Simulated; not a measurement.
**AlN₂ (quartet): wB97M-V, B2PLYP over vertical spin and charge gaps, def2-QZVPP**

Aim: run AlN₂ (quartet) with these functionals over vertical spin and charge gaps, and hold them against the top wave-function level at the same points.

Program: an electronic-structure code, Gaussian basis. Level of theory: def2-QZVPP, all electrons in the functionals, frozen cores in the correlation of double hybrids and RPA. These are calculated values, not measurements.

The runs, in order: wB97M-V, B2PLYP, at charge 0, quartet; charge 0, doublet; charge 0, sextet; charge 1, triplet; charge 1, quintet.

### 1 The geometry

The geometry is a PBE0/def2-TZVP stationary point (not a proven minimum).

3 atoms, charge 0, spin multiplicity 4.

Atoms are counted from 1 here; the program's logs count them from 0.

Bond lengths: N1–Al2 1.795 Å, Al2–N3 1.795 Å. Angles: N1–Al2–N3 180.0°.

No dispersion term is added; wB97M-V holds VV10 nonlocal correlation.

The geometry shown and the zero of energy belong to the point charge 0, quartet. The yardstick, UCCSD(T), and other wave-function levels (R restricted, U unrestricted, valence and pair active spaces) come from earlier runs.

### 2 wB97M-V, charge 0, quartet

The input, in.yaml:

```yaml
crystal:
  periodic: [false, false, false]
  atoms:
    - {symbol: N, position_ang: [0.000000, 0.000000, 1.795300]}
    - {symbol: Al, position_ang: [0.000000, 0.000000, 0.000000]}
    - {symbol: N, position_ang: [0.000000, 0.000000, -1.795300]}
basis:
  gaussian: {orbitals: "def2-QZVPP.json"}
magnetization: {spin_polarized: true, initial_magnetization: 3}
hamiltonian: {xc: {name: wB97M-V}}
output: {orbitals: {seedname: orbitals}}
```

On the command line:

```bash
dft run in.yaml --threads 1 --pin off --events-out ev --progress --plain --max-ram 2393MiB
```

The program printed:

```text
Functional definition: wB97M-V
  name "wB97M-V"
  cite "Mardirossian & Head-Gordon, J. Chem. Phys. 144, 214110 (2016) doi:10.1063/1.4952647"
  cite "Becke, J. Chem. Phys. 107, 8554 (1997) doi:10.1063/1.475007"
  cite "Vydrov & Van Voorhis, J. Chem. Phys. 133, 244103 (2010) doi:10.1063/1.3521275"
  # Of w^i u^j: cxij and so on, Table III.
  parameter omega = 0.3/bohr
  parameter cx = 0.15
  parameter cx01 = 1.007
  parameter cx10 = 0.259
  parameter css00 = 0.443
  parameter css04 = -1.437
  parameter css10 = -4.535
  parameter css20 = -3.390
  parameter css43 = 4.278
  parameter cos00 = 1.000
  parameter cos10 = 1.358
  parameter cos20 = 2.924
  parameter cos21 = -8.812
  parameter cos60 = -1.390
  parameter cos61 = 9.142
  parameter b = 6.0
  parameter c = 0.01
  gx(w, u) = 1 - cx + cx01*u + cx10*w
  gss(w, u) = css00 + css04*u^4 + css10*w + css20*w^2 + css43*w^4*u^3
  gos(w, u) = cos00 + cos10*w + (cos20 + cos21*u)*w^2 + (cos60 + cos61*u)*w^6
  exchange = spin_sum(e_x_unif_sr(omega)*gx(b97_w, b97_u_x)) + cx*exact_x_sr(omega) + exact_x_lr(omega)
  correlation = spin_sum(e_c_pw_mod_same_spin*gss(b97_w, b97_u_same))
      + integral(e_c_pw_mod_opposite_spin*gos(b97_w_opposite, b97_u_opposite)) + vv10(b, c)
700 factors; their error is unknown
168 factors; integrals over basis functions are off by at most 5.4e-5 eV
mean field evaluation 1: about -9566.1800 eV, gradient 2.9e1 eV
mean field evaluation 2: about -9566.1832 eV, gradient 3.1e1 eV
mean field evaluation 4: about -9570.3685 eV, gradient 8.7e-1 eV
mean field evaluation 8: about -9570.3959 eV, gradient 4.2e-2 eV
mean field evaluation 16: about -9570.3988 eV, gradient 3.0e-4 eV
mean field evaluation 32: about -9570.3697 eV, gradient 7.8e-1 eV
mean field -9570.39877316 eV, -351.7056678645 hartree, gradient 4.7e-6 eV, S^2 3.880224; 3 other end points of the search recorded, 0 dependent functions left out
reference -9570.39882608 eV, -351.7056698090 hartree; 15, 12 occupied and 169, 172 virtual orbitals, 700 factors
Total energy: -9570.39882608 eV, -351.7056698090 hartree
```

Wall time 43 s (1 thread of Arm Neoverse V2, shared host); peak memory 0.57 GiB.

From the report: ⟨S²⟩ of the determinant 3.880 (pure quartet: 3.75).

### 3 wB97M-V, charge 0, doublet

Changes to in.yaml since step 2:

```diff
@@ -8,3 +8,3 @@
   gaussian: {orbitals: "def2-QZVPP.json"}
-magnetization: {spin_polarized: true, initial_magnetization: 3}
+magnetization: {spin_polarized: true, initial_magnetization: 1}
 hamiltonian: {xc: {name: wB97M-V}}
```

Same command.

The program printed:

```text
Functional definition: wB97M-V
  name "wB97M-V"
  cite "Mardirossian & Head-Gordon, J. Chem. Phys. 144, 214110 (2016) doi:10.1063/1.4952647"
  cite "Becke, J. Chem. Phys. 107, 8554 (1997) doi:10.1063/1.475007"
  cite "Vydrov & Van Voorhis, J. Chem. Phys. 133, 244103 (2010) doi:10.1063/1.3521275"
  # Of w^i u^j: cxij and so on, Table III.
  parameter omega = 0.3/bohr
  parameter cx = 0.15
  parameter cx01 = 1.007
  parameter cx10 = 0.259
  parameter css00 = 0.443
  parameter css04 = -1.437
  parameter css10 = -4.535
  parameter css20 = -3.390
  parameter css43 = 4.278
  parameter cos00 = 1.000
  parameter cos10 = 1.358
  parameter cos20 = 2.924
  parameter cos21 = -8.812
  parameter cos60 = -1.390
  parameter cos61 = 9.142
  parameter b = 6.0
  parameter c = 0.01
  gx(w, u) = 1 - cx + cx01*u + cx10*w
  gss(w, u) = css00 + css04*u^4 + css10*w + css20*w^2 + css43*w^4*u^3
  gos(w, u) = cos00 + cos10*w + (cos20 + cos21*u)*w^2 + (cos60 + cos61*u)*w^6
  exchange = spin_sum(e_x_unif_sr(omega)*gx(b97_w, b97_u_x)) + cx*exact_x_sr(omega) + exact_x_lr(omega)
  correlation = spin_sum(e_c_pw_mod_same_spin*gss(b97_w, b97_u_same))
      + integral(e_c_pw_mod_opposite_spin*gos(b97_w_opposite, b97_u_opposite)) + vv10(b, c)
700 factors; their error is unknown
168 factors; integrals over basis functions are off by at most 5.4e-5 eV
mean field evaluation 1: about -9563.5495 eV, gradient 2.8e1 eV
mean field evaluation 2: about -9562.4811 eV, gradient 3.4e1 eV
mean field evaluation 4: about -9567.8375 eV, gradient 9.8e-1 eV
mean field evaluation 8: about -9567.8644 eV, gradient 8.6e-2 eV
mean field evaluation 16: about -9567.8670 eV, gradient 5.7e-4 eV
mean field evaluation 32: about -9570.2909 eV, gradient 3.5e-5 eV
mean field evaluation 64: about -9567.8670 eV, gradient 3.3e-4 eV
mean field evaluation 96: about -9569.5953 eV, gradient 1.3e0 eV
mean field -9570.29086292 eV, -351.7017022360 hartree, gradient 3.5e-5 eV, S^2 1.757119; 9 other end points of the search recorded, 0 dependent functions left out
reference -9570.29091741 eV, -351.7017042386 hartree; 14, 13 occupied and 170, 171 virtual orbitals, 700 factors
Total energy: -9570.29091741 eV, -351.7017042386 hartree
```

It took 80 s on 1 thread of Arm Neoverse V2, shared host; peak memory 0.6 GiB.

From the report: ⟨S²⟩ of the determinant 1.757 (pure doublet: 0.75). The determinant is far from a pure spin state, so its energy mixes those of several spin states (harmless only where they are near-degenerate, as at dissociation).

From charge 0, quartet: +0.108 eV.

### 4 wB97M-V, charge 0, sextet

Changes to in.yaml since step 3:

```diff
@@ -8,3 +8,3 @@
   gaussian: {orbitals: "def2-QZVPP.json"}
-magnetization: {spin_polarized: true, initial_magnetization: 1}
+magnetization: {spin_polarized: true, initial_magnetization: 5}
 hamiltonian: {xc: {name: wB97M-V}}
```

Launched as before.

The program printed:

```text
Functional definition: wB97M-V
  name "wB97M-V"
  cite "Mardirossian & Head-Gordon, J. Chem. Phys. 144, 214110 (2016) doi:10.1063/1.4952647"
  cite "Becke, J. Chem. Phys. 107, 8554 (1997) doi:10.1063/1.475007"
  cite "Vydrov & Van Voorhis, J. Chem. Phys. 133, 244103 (2010) doi:10.1063/1.3521275"
  # Of w^i u^j: cxij and so on, Table III.
  parameter omega = 0.3/bohr
  parameter cx = 0.15
  parameter cx01 = 1.007
  parameter cx10 = 0.259
  parameter css00 = 0.443
  parameter css04 = -1.437
  parameter css10 = -4.535
  parameter css20 = -3.390
  parameter css43 = 4.278
  parameter cos00 = 1.000
  parameter cos10 = 1.358
  parameter cos20 = 2.924
  parameter cos21 = -8.812
  parameter cos60 = -1.390
  parameter cos61 = 9.142
  parameter b = 6.0
  parameter c = 0.01
  gx(w, u) = 1 - cx + cx01*u + cx10*w
  gss(w, u) = css00 + css04*u^4 + css10*w + css20*w^2 + css43*w^4*u^3
  gos(w, u) = cos00 + cos10*w + (cos20 + cos21*u)*w^2 + (cos60 + cos61*u)*w^6
  exchange = spin_sum(e_x_unif_sr(omega)*gx(b97_w, b97_u_x)) + cx*exact_x_sr(omega) + exact_x_lr(omega)
  correlation = spin_sum(e_c_pw_mod_same_spin*gss(b97_w, b97_u_same))
      + integral(e_c_pw_mod_opposite_spin*gos(b97_w_opposite, b97_u_opposite)) + vv10(b, c)
700 factors; their error is unknown
168 factors; integrals over basis functions are off by at most 5.4e-5 eV
mean field evaluation 1: about -9566.6804 eV, gradient 2.2e1 eV
mean field evaluation 2: about -9567.7077 eV, gradient 1.6e1 eV
mean field evaluation 4: about -9568.7737 eV, gradient 4.1e-1 eV
mean field evaluation 8: about -9568.7789 eV, gradient 9.1e-2 eV
mean field evaluation 16: about -9568.7790 eV, gradient 3.6e-5 eV
mean field -9568.77899223 eV, -351.6461420132 hartree, gradient 3.7e-5 eV, S^2 8.759542; 2 other end points of the search recorded, 0 dependent functions left out
reference -9568.77903497 eV, -351.6461435838 hartree; 16, 11 occupied and 168, 173 virtual orbitals, 700 factors
Total energy: -9568.77903497 eV, -351.6461435838 hartree
```

Run time: 38 s. Hardware: 1 thread of Arm Neoverse V2, shared host; peak memory 0.57 GiB.

From the report: ⟨S²⟩ of the determinant 8.760 (pure sextet: 8.75).

From charge 0, quartet: +1.620 eV.

### 5 wB97M-V, charge 1, triplet

Changes to in.yaml since step 4:

```diff
@@ -8,3 +8,4 @@
   gaussian: {orbitals: "def2-QZVPP.json"}
-magnetization: {spin_polarized: true, initial_magnetization: 5}
+total_charge: 1
+magnetization: {spin_polarized: true, initial_magnetization: 2}
 hamiltonian: {xc: {name: wB97M-V}}
```

Launched as before.

The program printed:

```text
Functional definition: wB97M-V
  name "wB97M-V"
  cite "Mardirossian & Head-Gordon, J. Chem. Phys. 144, 214110 (2016) doi:10.1063/1.4952647"
  cite "Becke, J. Chem. Phys. 107, 8554 (1997) doi:10.1063/1.475007"
  cite "Vydrov & Van Voorhis, J. Chem. Phys. 133, 244103 (2010) doi:10.1063/1.3521275"
  # Of w^i u^j: cxij and so on, Table III.
  parameter omega = 0.3/bohr
  parameter cx = 0.15
  parameter cx01 = 1.007
  parameter cx10 = 0.259
  parameter css00 = 0.443
  parameter css04 = -1.437
  parameter css10 = -4.535
  parameter css20 = -3.390
  parameter css43 = 4.278
  parameter cos00 = 1.000
  parameter cos10 = 1.358
  parameter cos20 = 2.924
  parameter cos21 = -8.812
  parameter cos60 = -1.390
  parameter cos61 = 9.142
  parameter b = 6.0
  parameter c = 0.01
  gx(w, u) = 1 - cx + cx01*u + cx10*w
  gss(w, u) = css00 + css04*u^4 + css10*w + css20*w^2 + css43*w^4*u^3
  gos(w, u) = cos00 + cos10*w + (cos20 + cos21*u)*w^2 + (cos60 + cos61*u)*w^6
  exchange = spin_sum(e_x_unif_sr(omega)*gx(b97_w, b97_u_x)) + cx*exact_x_sr(omega) + exact_x_lr(omega)
  correlation = spin_sum(e_c_pw_mod_same_spin*gss(b97_w, b97_u_same))
      + integral(e_c_pw_mod_opposite_spin*gos(b97_w_opposite, b97_u_opposite)) + vv10(b, c)
700 factors; their error is unknown
168 factors; integrals over basis functions are off by at most 5.4e-5 eV
mean field evaluation 1: about -9552.4736 eV, gradient 3.5e1 eV
mean field evaluation 2: about -9553.3233 eV, gradient 3.4e1 eV
mean field evaluation 4: about -9558.3039 eV, gradient 7.6e-1 eV
mean field evaluation 8: about -9558.3196 eV, gradient 3.4e-2 eV
mean field evaluation 16: about -9558.3197 eV, gradient 6.8e-4 eV
mean field evaluation 32: about -9554.6358 eV, gradient 2.4e1 eV
mean field evaluation 64: about -9558.3197 eV, gradient 9.8e-5 eV
mean field evaluation 96: about -9561.2548 eV, gradient 2.6e-4 eV
mean field -9561.25482426 eV, -351.3696339401 hartree, gradient 1.4e-5 eV, S^2 3.006522; 9 other end points of the search recorded, 0 dependent functions left out
reference -9561.25486662 eV, -351.3696354968 hartree; 14, 12 occupied and 170, 172 virtual orbitals, 700 factors
Total energy: -9561.25486662 eV, -351.3696354968 hartree
```

Run time: 83 s. Hardware: 1 thread of Arm Neoverse V2, shared host; peak memory 0.61 GiB.

From the report: ⟨S²⟩ of the determinant 3.007 (pure triplet: 2.00). The determinant is far from a pure spin state, so its energy mixes those of several spin states (harmless only where they are near-degenerate, as at dissociation).

From charge 0, quartet: +9.144 eV.

### 6 wB97M-V, charge 1, quintet

Changes to in.yaml since step 5:

```diff
@@ -9,3 +9,3 @@
 total_charge: 1
-magnetization: {spin_polarized: true, initial_magnetization: 2}
+magnetization: {spin_polarized: true, initial_magnetization: 4}
 hamiltonian: {xc: {name: wB97M-V}}
```

Launched as before.

The program printed:

```text
Functional definition: wB97M-V
  name "wB97M-V"
  cite "Mardirossian & Head-Gordon, J. Chem. Phys. 144, 214110 (2016) doi:10.1063/1.4952647"
  cite "Becke, J. Chem. Phys. 107, 8554 (1997) doi:10.1063/1.475007"
  cite "Vydrov & Van Voorhis, J. Chem. Phys. 133, 244103 (2010) doi:10.1063/1.3521275"
  # Of w^i u^j: cxij and so on, Table III.
  parameter omega = 0.3/bohr
  parameter cx = 0.15
  parameter cx01 = 1.007
  parameter cx10 = 0.259
  parameter css00 = 0.443
  parameter css04 = -1.437
  parameter css10 = -4.535
  parameter css20 = -3.390
  parameter css43 = 4.278
  parameter cos00 = 1.000
  parameter cos10 = 1.358
  parameter cos20 = 2.924
  parameter cos21 = -8.812
  parameter cos60 = -1.390
  parameter cos61 = 9.142
  parameter b = 6.0
  parameter c = 0.01
  gx(w, u) = 1 - cx + cx01*u + cx10*w
  gss(w, u) = css00 + css04*u^4 + css10*w + css20*w^2 + css43*w^4*u^3
  gos(w, u) = cos00 + cos10*w + (cos20 + cos21*u)*w^2 + (cos60 + cos61*u)*w^6
  exchange = spin_sum(e_x_unif_sr(omega)*gx(b97_w, b97_u_x)) + cx*exact_x_sr(omega) + exact_x_lr(omega)
  correlation = spin_sum(e_c_pw_mod_same_spin*gss(b97_w, b97_u_same))
      + integral(e_c_pw_mod_opposite_spin*gos(b97_w_opposite, b97_u_opposite)) + vv10(b, c)
700 factors; their error is unknown
168 factors; integrals over basis functions are off by at most 5.4e-5 eV
mean field evaluation 1: about -9556.6454 eV, gradient 3.6e1 eV
mean field evaluation 2: about -9558.6668 eV, gradient 2.8e1 eV
mean field evaluation 4: about -9561.9017 eV, gradient 4.5e-1 eV
mean field evaluation 8: about -9561.9061 eV, gradient 9.3e-2 eV
mean field evaluation 16: about -9561.9061 eV, gradient 8.8e-5 eV
mean field -9561.90610793 eV, -351.3935681735 hartree, gradient 2.4e-6 eV, S^2 6.012004; 2 other end points of the search recorded, 0 dependent functions left out
reference -9561.90615026 eV, -351.3935697291 hartree; 15, 11 occupied and 169, 173 virtual orbitals, 700 factors
Total energy: -9561.90615026 eV, -351.3935697291 hartree
```

Wall time 36 s (1 thread of Arm Neoverse V2, shared host); peak memory 0.56 GiB.

From the report: ⟨S²⟩ of the determinant 6.012 (pure quintet: 6.00).

From charge 0, quartet: +8.493 eV.

(Part 1 of 2 ends here.)
